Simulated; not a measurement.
```yaml
crystal:
  periodic: [false, false, false]
  atoms:
    - {symbol: S, position_ang: [-0.486457, -0.486621, -0.942582]}
    - {symbol: S, position_ang: [-0.444012, 0.662706, 0.776672]}
    - {symbol: H, position_ang: [0.749283, -0.062025, -1.360695]}
    - {symbol: H, position_ang: [0.090377, -0.168806, 1.629403]}
basis:
  gaussian: {orbitals: "6-31G*", final_grid: {core_spheres: 20, valence_spheres: 16, degree: 47}}
hamiltonian: {xc: {name: SVWN5}}
accuracy: high
relax: {f_tol: 0.001, max_steps: 2}
```

```sh
$ dft run in.yaml --threads 4 --pin off --events-out ev --progress --plain --max-ram 3916MiB
```

It prints (some lines left out):

```
Functional definition: SVWN5
  name "SVWN5"
  cite "Dirac, Proc. Camb. Phil. Soc. 26, 376 (1930) doi:10.1017/S0305004100016108"
  cite "Slater, Phys. Rev. 81, 385 (1951) doi:10.1103/PhysRev.81.385"
  cite "Vosko, Wilk & Nusair, Can. J. Phys. 58, 1200 (1980) doi:10.1139/p80-159"
  exchange = slater_x
  correlation = vwn5_c
813 factors; integrals over basis functions are off by at most 2.4e-9 eV
mean field evaluation 1: about -21626.5274 eV, gradient 1.2e1 eV
mean field evaluation 2: about -21626.4916 eV, gradient 1.4e1 eV
mean field evaluation 4: about -21627.0861 eV, gradient 7.3e-1 eV
mean field evaluation 8: about -21627.0757 eV, gradient 2.1e-2 eV
mean field evaluation 16: about -21627.0757 eV, gradient 5.2e-7 eV
mean field -21627.07573996 eV, -794.7803740851 hartree, gradient 1.9e-8 eV, S^2 0.000000; 0 other end points of the search recorded, 0 dependent functions left out
the calculation of the forces begins
reference -21627.07574201 eV, -794.7803741604 hartree; 17, 17 occupied and 25, 25 virtual orbitals, 813 factors
relax step   1: F+E_penalty+E_count = -21627.07573996 eV  Δ(F+E_penalty+E_count) = +0.000e0 eV  max|allowed force component| = 1.365e0 eV/Å  Δτ_max = 0.0000 Å  (26 SCF iters, accepted)
these checks for a lower state are left out or cut short: starts, cluster_reference, orbital_swaps, neighbouring_geometries, increment
813 factors; integrals over basis functions are off by at most 2.6e-9 eV
mean field -21627.09988597 eV, -794.7812614346 hartree, gradient 6.2e-8 eV, S^2 0.000000; 0 other end points of the search recorded, 0 dependent functions left out
the calculation of the forces begins
reference -21627.09988804 eV, -794.7812615106 hartree; 17, 17 occupied and 25, 25 virtual orbitals, 813 factors
relax step   2: F+E_penalty+E_count = -21627.09988597 eV  Δ(F+E_penalty+E_count) = -2.415e-2 eV  max|allowed force component| = 7.041e-1 eV/Å  Δτ_max = 0.1660 Å  (34 SCF iters, accepted)
Error: geometry relaxation did not converge after 2 steps: max|allowed force component| = 7.04e-1 eV/Å (threshold 1.0e-3). Raise `relax.max_steps` over both its present limit and 2, loosen `relax.f_tol`, or start from a geometry closer to equilibrium. Where this run's directory can be resumed (`checkpoint.write`), a resume goes on for up to `relax.max_steps` more
```

In this input the relaxation is allowed too few steps for its threshold. The SCF steps converged, but the relaxation ran out of steps.

Cost: the calculation behind this (4 atoms in its input) lasted 1.5 s of wall time on 4 threads of Arm Neoverse V1. The host was shared, and the program was a development build.
